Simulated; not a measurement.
**AlN (triplet): one geometry, many settings**

Aim: run AlN (triplet) at one geometry under a spread of methods and options, and see what each costs and gives.

Computed with an electronic-structure code, Gaussian basis. Level: the settings change from run to run.

13 further runs of the same task are left out: 2 for a known fault of the program, 8 that didn't finish, 3 set aside as unsound or not needed.

### Step 1. The system

The geometry is a PBE0/def2-TZVP stationary point (not a proven minimum) of the parent state, kept for this charge and spin.

2 atoms, charge 0, spin multiplicity 3.

Atoms are counted from 1 here; the program's logs count them from 0.

Bond lengths: Al1–N2 1.668 Å.

Coordinates:

```
Al    0.0000    0.0000    0.0000
N     0.0000    0.0000    1.6681
```

### Step 2. CCSDT(Q)/6-31G

in.yaml

```yaml
crystal:
  periodic: [false, false, false]
  atoms:
    - {symbol: Al, position_ang: [0.000000, 0.000000, 0.000000]}
    - {symbol: N, position_ang: [0.000000, 0.000000, 1.668087]}
basis:
  gaussian: {orbitals: 6-31G}
magnetization: {spin_polarized: true, initial_magnetization: 2}
hamiltonian: {xc: {name: PBE0}}
correlation: {method: ccsdt_q, electrons: outside_noble_gas}
accuracy: high
```

The run is started by

```
$ dft run in.yaml --threads 1 --pin off --events-out ev --progress --plain --max-ram 2176MiB
```

Log (excerpt; [...] marks lines left out):

```text
Functional definition: PBE0
  name "PBE0"
  cite "Adamo & Barone, J. Chem. Phys. 110, 6158 (1999) doi:10.1063/1.478522"
  cite "Perdew, Burke & Ernzerhof, Phys. Rev. Lett. 77, 3865 (1996) doi:10.1103/PhysRevLett.77.3865"
  parent pbe
[...]
475 factors; integrals over basis functions are off by at most 3.3e-9 eV
[...]
mean field -8076.50111541 eV, -296.8059415423 hartree, gradient 7.5e-8 eV, S^2 2.019072; 4 other end points of the search recorded, 0 dependent functions left out
6 core orbitals not correlated: weight in the atoms' cores, before any rotation towards them, 1.000 or more for the frozen orbitals, at most 0.000 for the correlated occupied ones
reference -8059.69981539 eV, -296.1885051549 hartree; 5, 3 occupied and 11, 13 virtual orbitals, 475 factors
second order -3.38872223 eV of doubles, -0.19543683 eV of singles
cycle   1  -3.36346932 eV  change    2.2e-1 eV  update   1.2e-1
[...]
cycle  35  -3.90176792 eV  change   7.5e-10 eV  update  6.2e-10
perturbative correction -0.02669714 eV, -0.0009811018 hartree
Total energy: -8063.62828045 eV, -296.3328735830 hartree
```

It took 11 s on 1 thread of AMD EPYC 7R43, shared host.

From the report: ⟨S²⟩ of the determinant 2.019 (pure triplet: 2.00); correlation -3.9285 eV; T1 0.011; largest double amplitude 0.11. The orbitals are Kohn-Sham ones, so correlation energy and T1 don't compare with those on Hartree-Fock orbitals.

### Step 3. CCSDT(Q) on ROHF/6-31G

in.yaml

```yaml
crystal:
  periodic: [false, false, false]
  atoms:
    - {symbol: Al, position_ang: [0.000000, 0.000000, 0.000000]}
    - {symbol: N, position_ang: [0.000000, 0.000000, 1.668087]}
basis:
  gaussian: {orbitals: 6-31G}
magnetization: {spin_polarized: false, initial_magnetization: 2}
correlation: {method: ccsdt_q, electrons: outside_noble_gas}
scf: {lower_state_search: off}
```

Launched as before.

Log (excerpt; [...] marks lines left out):

```text
Functional definition: HF
  name "HF"
  cite "Fock, Z. Phys. 61, 126 (1930) doi:10.1007/BF01340294"
  parent pbe
[...]
455 factors; integrals over basis functions are off by at most 6.1e-8 eV
[...]
mean field -8060.16310993 eV, -296.2055309152 hartree, gradient 2.5e-6 eV, S^2 2.000000; 0 other end points of the search recorded, 0 dependent functions left out
6 core orbitals not correlated: weight in the atoms' cores, before any rotation towards them, 1.000 or more for the frozen orbitals, at most 0.000 for the correlated occupied ones
reference -8060.16310993 eV, -296.2055309152 hartree; 5, 3 occupied and 11, 13 virtual orbitals, 455 factors
second order -2.38189706 eV of doubles, -0.05611500 eV of singles
cycle   1  -2.78426513 eV  change   -3.4e-1 eV  update   1.1e-1
[...]
cycle  23  -3.48343992 eV  change   -5.2e-7 eV  update   9.6e-7
perturbative correction -0.02155158 eV, -0.0007920058 hartree
Total energy: -8063.66810143 eV, -296.3343369771 hartree
Checks for a lower state left out: stability, starts, cluster_reference, orbital_swaps, neighbouring_geometries, increment
```

Run time: 7 s. Hardware: 1 thread of AMD EPYC 7R43, shared host.

From the report: correlation -3.5050 eV; T1 0.098; largest double amplitude 0.13.

### Step 4. HF/6-31++G**

in.yaml

```yaml
crystal:
  periodic: [false, false, false]
  atoms:
    - {symbol: Al, position_ang: [0.000000, 0.000000, 0.000000]}
    - {symbol: N, position_ang: [0.000000, 0.000000, 1.668087]}
basis:
  gaussian: {orbitals: "6-31++G**"}
magnetization: {spin_polarized: true, initial_magnetization: 2}
hamiltonian: {xc: hf}
accuracy: high
output: {orbitals: {seedname: orbitals}}
```

Same command.

Log (excerpt; [...] marks lines left out):

```text
Functional definition: HF
  name "HF"
  cite "Fock, Z. Phys. 61, 126 (1930) doi:10.1007/BF01340294"
  parent pbe
[...]
691 factors; integrals over basis functions are off by at most 3.2e-9 eV
[...]
mean field -8061.49349233 eV, -296.2544215666 hartree, gradient 7.6e-8 eV, S^2 2.192139; 7 other end points of the search recorded, 0 dependent functions left out
reference -8061.49349233 eV, -296.2544215666 hartree; 11, 9 occupied and 31, 33 virtual orbitals, 691 factors
Total energy: -8061.49349233 eV, -296.2544215666 hartree
```

Run time: 3.8 s. Hardware: 1 thread of AMD EPYC 7R43, shared host.

From the report: ⟨S²⟩ of the determinant 2.192 (pure triplet: 2.00).

### Step 5. CISD/6-31G

in.yaml

```yaml
crystal:
  periodic: [false, false, false]
  atoms:
    - {symbol: Al, position_ang: [0.000000, 0.000000, 0.000000]}
    - {symbol: N, position_ang: [0.000000, 0.000000, 1.668087]}
basis:
  gaussian: {orbitals: 6-31G}
magnetization: {spin_polarized: false, initial_magnetization: 2}
correlation: {active_space: {ras: {orbitals: [3, 2, 11], electrons: 8, max_holes: 2, max_particles: 2}, fixed_orbitals: true}}
scf: {lower_state_search: light}
```

Launched as before.

Log (excerpt; [...] marks lines left out):

```text
Functional definition: HF
  name "HF"
  cite "Fock, Z. Phys. 61, 126 (1930) doi:10.1007/BF01340294"
  parent pbe
[...]
271 factors; integrals over basis functions are off by at most 1.1e-4 eV
[...]
mean field -8060.17339933 eV, -296.2059090437 hartree, gradient 1.3e-6 eV, S^2 2.000000; 17 other end points of the search recorded, 0 dependent functions left out
reference -8060.17339933 eV, -296.2059090437 hartree; 11, 9 occupied and 11, 13 virtual orbitals, 271 factors
state -8063.06938709 eV, -296.3123346308 hartree
Total energy: -8063.06938709 eV, -296.3123346308 hartree
```

Wall time 1.7 s (1 thread of AMD EPYC 7R43, shared host).

From the report: 5,412 determinants.

### Step 6. CCSDT on UHF/6-31G*

in.yaml

```yaml
crystal:
  periodic: [false, false, false]
  atoms:
    - {symbol: Al, position_ang: [0.000000, 0.000000, 0.000000]}
    - {symbol: N, position_ang: [0.000000, 0.000000, 1.668087]}
basis:
  gaussian: {orbitals: "6-31G*"}
magnetization: {spin_polarized: true, initial_magnetization: 2}
correlation: {method: ccsdt, electrons: outside_noble_gas}
output: {forces: true}
```

The command is unchanged.

Log (excerpt; [...] marks lines left out):

```text
Functional definition: HF
  name "HF"
  cite "Fock, Z. Phys. 61, 126 (1930) doi:10.1007/BF01340294"
  parent pbe
[...]
537 factors; integrals over basis functions are off by at most 1.4e-7 eV
[...]
mean field -8061.41224565 eV, -296.2514358061 hartree, gradient 5.3e-6 eV, S^2 2.177504; 20 other end points of the search recorded, 0 dependent functions left out
determinant -8061.41224565 eV, -296.2514358061 hartree, with singles and doubles -8065.95029227 eV, -296.4182059435 hartree
determinant -8061.36165767 eV, -296.2495767323 hartree, with singles and doubles -8065.86685863 eV, -296.4151398139 hartree
determinant -8061.18904583 eV, -296.2432333641 hartree, with singles and doubles -8066.15961826 eV, -296.4258985319 hartree
determinant -8058.91451227 eV, -296.1596457975 hartree, with singles and doubles -8064.29646161 eV, -296.3574287879 hartree
[...]
determinant -8061.36165767 eV, -296.2495767323 hartree, with singles and doubles -8065.86707797 eV, -296.4151478743 hartree
determinant -8061.18904583 eV, -296.2432333641 hartree, with singles and doubles -8066.16817367 eV, -296.4262129371 hartree
6 core orbitals not correlated: weight in the atoms' cores, before any rotation towards them, 1.000 or more for the frozen orbitals, at most 0.000 for the correlated occupied ones
reference -8061.18904583 eV, -296.2432333641 hartree; 5, 3 occupied and 23, 25 virtual orbitals, 537 factors
second order -4.03429742 eV of doubles, -0.00000000 eV of singles
cycle   1  -4.51486297 eV  change   -4.8e-1 eV  update   9.8e-2
[...]
cycle  27  -5.21093989 eV  change   -5.3e-7 eV  update   1.8e-7
[...]
Total energy: -8066.39998572 eV, -296.4347318730 hartree
Atom 0 at     0.000000     0.000000     0.000000 Å, force     0.000000    -0.000000    -4.176154 eV/Å
Atom 1 at     0.000000     0.000000     1.668087 Å, force     0.000000    -0.000000     4.176154 eV/Å
Dipole moment:    -0.000000     0.000000    -0.387723 e Å
```

Run time: 69 s. Hardware: 1 thread of AMD EPYC 7R43, shared host; peak memory 0.29 GiB.

From the report: ⟨S²⟩ of the determinant 2.042 (pure triplet: 2.00); correlation -5.2109 eV; T1 0.079; largest double amplitude 0.12.

### Step 7. CISD/cc-pVDZ

in.yaml

```yaml
crystal:
  periodic: [false, false, false]
  atoms:
    - {symbol: Al, position_ang: [0.000000, 0.000000, 0.000000]}
    - {symbol: N, position_ang: [0.000000, 0.000000, 1.668087]}
basis:
  gaussian: {orbitals: cc-pVDZ}
magnetization: {spin_polarized: false, initial_magnetization: 2}
correlation: {active_space: {ras: {orbitals: [3, 2, 21], electrons: 8, max_holes: 2, max_particles: 2}, fixed_orbitals: true}}
```

Same command.

Log (excerpt; [...] marks lines left out):

```text
Functional definition: HF
  name "HF"
  cite "Fock, Z. Phys. 61, 126 (1930) doi:10.1007/BF01340294"
  parent pbe
[...]
318 factors; integrals over basis functions are off by at most 4.0e-4 eV
[...]
mean field -8061.58928245 eV, -296.2579417884 hartree, gradient 1.7e-6 eV, S^2 2.000000; 14 other end points of the search recorded, 0 dependent functions left out
reference -8061.58928245 eV, -296.2579417884 hartree; 11, 9 occupied and 21, 23 virtual orbitals, 318 factors
state -8065.94246642 eV, -296.4179183487 hartree
Total energy: -8065.94246642 eV, -296.4179183487 hartree
```

It took 3.9 s on 1 thread of AMD EPYC 7R43, shared host.

From the report: 9,528 determinants.

### Step 8. CASCI(2,3)/6-31G

in.yaml

```yaml
crystal:
  periodic: [false, false, false]
  atoms:
    - {symbol: Al, position_ang: [0.000000, 0.000000, 0.000000]}
    - {symbol: N, position_ang: [0.000000, 0.000000, 1.668087]}
basis:
  gaussian: {orbitals: 6-31G}
magnetization: {spin_polarized: false, initial_magnetization: 2}
correlation: {active_space: {window: {electrons: 2, orbitals: 3}, fixed_orbitals: true}}
```

Same command.

Log (excerpt; [...] marks lines left out):

```text
Functional definition: HF
  name "HF"
  cite "Fock, Z. Phys. 61, 126 (1930) doi:10.1007/BF01340294"
  parent pbe
[...]
271 factors; integrals over basis functions are off by at most 1.1e-4 eV
[...]
mean field -8060.17339933 eV, -296.2059090437 hartree, gradient 1.3e-6 eV, S^2 2.000000; 17 other end points of the search recorded, 0 dependent functions left out
reference -8060.17339933 eV, -296.2059090437 hartree; 11, 9 occupied and 11, 13 virtual orbitals, 271 factors
state -8060.17339933 eV, -296.2059090437 hartree
Total energy: -8060.17339933 eV, -296.2059090437 hartree
```

Wall time 1.5 s (1 thread of AMD EPYC 7R43, shared host).

From the report: 4 determinants; active occupations 1.00, 1.00, 0.00. With so small a space the active step adds no correlation: the energy is the mean field's.

### Step 9. CASSCF(2,8)/6-31G

in.yaml: that of step 8 with these lines changed.

```diff
@@ -8,2 +8,3 @@
 magnetization: {spin_polarized: false, initial_magnetization: 2}
-correlation: {active_space: {window: {electrons: 2, orbitals: 3}, fixed_orbitals: true}}
+correlation: {active_space: {window: {electrons: 2, orbitals: 8}, states: [{multiplicity: 3, weights: [1, 0.5]}], root: 0}}
+output: {forces: true}
```

Launched as before.

Log (excerpt; [...] marks lines left out):

```text
Functional definition: HF
  name "HF"
  cite "Fock, Z. Phys. 61, 126 (1930) doi:10.1007/BF01340294"
  parent pbe
[...]
455 factors; integrals over basis functions are off by at most 6.1e-8 eV
[...]
mean field -8060.17356441 eV, -296.2059151102 hartree, gradient 1.0e-6 eV, S^2 2.000000; 17 other end points of the search recorded, 0 dependent functions left out
reference -8060.17356441 eV, -296.2059151102 hartree; 11, 9 occupied and 11, 13 virtual orbitals, 455 factors
state -8059.70930990 eV, -296.1888540715 hartree
state -8055.02436947 eV, -296.0166856865 hartree
[...]
Total energy: -8059.70930990 eV, -296.1888540715 hartree
Atom 0 at     0.000000     0.000000     0.000000 Å, force     0.000000     0.000000    -6.122649 eV/Å
Atom 1 at     0.000000     0.000000     1.668087 Å, force    -0.000000    -0.000000     6.122649 eV/Å
Dipole moment:    -0.000000     0.000000    -0.311741 e Å
```

Run time: 16 s. Hardware: 1 thread of AMD EPYC 7R43, shared host.

From the report: 64 determinants; active occupations (of the averaged states) 1.00, 0.66, 0.34, 0.00, 0.00, 0.00, 0.00, 0.00.

### Step 10. NEVPT4(SD)(2,3)/6-31G

in.yaml

```yaml
crystal:
  periodic: [false, false, false]
  atoms:
    - {symbol: Al, position_ang: [0.000000, 0.000000, 0.000000]}
    - {symbol: N, position_ang: [0.000000, 0.000000, 1.668087]}
basis:
  gaussian: {orbitals: 6-31G}
magnetization: {spin_polarized: false, initial_magnetization: 2}
correlation: {method: fic_nevpt4_sd, electrons: valence, active_space: {window: {electrons: 2, orbitals: 3}}}
```

The command is unchanged.

Log (excerpt; [...] marks lines left out):

```text
Functional definition: HF
  name "HF"
  cite "Fock, Z. Phys. 61, 126 (1930) doi:10.1007/BF01340294"
  parent pbe
[...]
271 factors; integrals over basis functions are off by at most 1.1e-4 eV
[...]
mean field -8060.17339933 eV, -296.2059090437 hartree, gradient 1.3e-6 eV, S^2 2.000000; 17 other end points of the search recorded, 0 dependent functions left out
reference -8060.16293618 eV, -296.2055245299 hartree; 11, 9 occupied and 11, 13 virtual orbitals, 271 factors
state -8060.17339933 eV, -296.2059090437 hartree
state -8060.17339933 eV, -296.2059090437 hartree; corrected -8063.01689828 eV, -296.3104057027 hartree
WARN: 1 active orbitals are nearly empty or full. The corrections depend on them more than the energy does, and are more stable in an active space without them
Total energy: -8063.01689828 eV, -296.3104057027 hartree
```

Wall time 3 s (1 thread of AMD EPYC 7R43, shared host).

From the report: 9 determinants; active occupations 1.00, 1.00, 0.00. The report marks this result as in doubt.

### Step 11. The runs in one table

Where basis and cores are those of an earlier FCI/6-31G run (-8063.6654 eV), and the state is the same kind, the miss against it is given. † marks a result that the program doubts.

```csv
level,correlated,functions,energy (eV),from FCI (meV),time
CCSDT(Q)/6-31G (on PBE0 orbitals),outside noble gas,22,-8063.6283,37.1,11 s
CCSDT(Q) on ROHF/6-31G,outside noble gas,22,-8063.6681,-2.7,7 s
HF/6-31++G**,,42,-8061.4935,,3.8 s
CISD/6-31G,valence,22,-8063.0694,,1.7 s
CCSDT on UHF/6-31G*,outside noble gas,34,-8066.4000,,69 s
CISD/cc-pVDZ,outside noble gas,32,-8065.9425,,3.9 s
"CASCI(2,3)/6-31G",,22,-8060.1734,3492.0,1.5 s
"CASSCF(2,8)/6-31G (lowest root of an average)",,22,-8059.7093,,16 s
"NEVPT4(SD)(2,3)/6-31G †",valence,22,-8063.0169,,3 s
```

### Step 12. What came out

| quantity | value |
| --- | --- |
| runs | 9 |
| quickest | CASCI(2,3)/6-31G, 1.5 s |
| slowest | CCSDT on UHF/6-31G*, 69 s |

In words: Total energies in different bases, with other cores or another treatment of relativity can't be set against each other. CCSDT on UHF/6-31G* took 45 times as long as CASCI(2,3)/6-31G; the jobs differ in more than the method. Among the correlated runs with a miss given, it spans -3 to +37 meV. Hartree-Fock, CASSCF and CASCI lack dynamic correlation by design. Cores frozen from Kohn-Sham orbitals shift the total energy.
